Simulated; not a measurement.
In the unnamed program at the PBE level (PAW), K$_{2}$S in the anti-fluorite structure (Fm-3m) relaxes to a = 7.462 Å. K has 4 nearest neighbours from 3.23 Å (tetrahedral); S has 8 nearest neighbours from 3.23 Å (cubic). Against the elements it lies at -1.08 eV/atom, with no fitted shifts.

It is gapped at this level: 2.32 eV (indirect). The valence maximum lies at X and the conduction minimum at Γ. The electron mass is 0.36 mₑ (isotropic).

An equation-of-state fit gives a bulk modulus of 18.3 GPa.

Measured, for comparison: a (Å) 7.391 [temperature not stated; as given in Syrotyuk, Shved, Condensed Matter Physics (2015), arXiv:1510.06546] against 7.462; ΔH_f (eV/atom) -1.31 [room temperature; 298 K; as given in Yubo Zhang, Daniil A. Kitchaev, Julia Yang et al., npj Computational Materials (2018), doi:10.1038/s41524-018-0065-z] against -1.08. The calculation is for a static lattice.

The PBE relaxation kept the symmetry of its start. The references are the lowest solids computed at this level, not always the standard phases.

Potentials: the later of the program's two PAW sets.
